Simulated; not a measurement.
C$_{3}$H$_{3}$FN (charge -1), closed shell: a pair in one relaxed arrangement.

in.yaml

```yaml
crystal:
  periodic: [false, false, false]
  atoms:
    - {symbol: F, position_ang: [-0.208832, 0.262027, -1.977600]}
    - {symbol: C, position_ang: [-0.345081, 0.660020, -0.519943]}
    - {symbol: C, position_ang: [0.517500, -0.008582, 0.402937]}
    - {symbol: C, position_ang: [0.171032, -1.214350, 0.998553]}
    - {symbol: N, position_ang: [-0.120077, -2.214563, 1.532458]}
    - {symbol: H, position_ang: [-1.405597, 0.465191, -0.345711]}
    - {symbol: H, position_ang: [-0.156749, 1.734534, -0.596429]}
    - {symbol: H, position_ang: [1.547704, 0.315622, 0.505735]}
basis:
  gaussian: {orbitals: "def2-TZVPPD.json"}
total_charge: -1
hamiltonian: {xc: pbe0, dispersion: d4}
output: {orbitals: {seedname: orbitals}}
```

The basis file named in the input lies beside it (Basis Set Exchange, JSON).

Command:

```bash
dft run in.yaml --threads 4 --pin off --events-out ev --progress --plain --max-ram 9574MiB
```

Output of the program:

```
Functional definition: PBE0
  name "PBE0"
  cite "Adamo & Barone, J. Chem. Phys. 110, 6158 (1999) doi:10.1063/1.478522"
  cite "Perdew, Burke & Ernzerhof, Phys. Rev. Lett. 77, 3865 (1996) doi:10.1103/PhysRevLett.77.3865"
  parent pbe
  parameter a = 0.25
  parameter kappa = 0.804
  parameter beta = 0.06672455060314922
  exchange = (1 - a)*pbe_x(kappa = kappa, mu = beta*pi^2/3) + a*exact_x
  correlation = pbe_c(beta = beta)
1075 factors; their error is unknown
mean field evaluation 1: about -7357.0357 eV, gradient 4.5e1 eV
mean field evaluation 2: about -7350.8200 eV, gradient 6.9e1 eV
mean field evaluation 4: about -7361.3365 eV, gradient 6.5e0 eV
mean field evaluation 8: about -7361.4222 eV, gradient 1.2e-1 eV
mean field evaluation 16: about -7361.4322 eV, gradient 2.7e-4 eV
mean field -7361.43217122 eV, -270.5276425343 hartree, gradient 3.9e-5 eV, S^2 0.000000; 0 other end points of the search recorded, 0 dependent functions left out
reference -7361.43220900 eV, -270.5276439228 hartree; 19, 19 occupied and 220, 220 virtual orbitals, 1075 factors
Total energy: -7361.55471018 eV, -270.5321457580 hartree
```

The run took about 2.2 s on 4 CPU threads of an Arm Neoverse V1 (shared host).
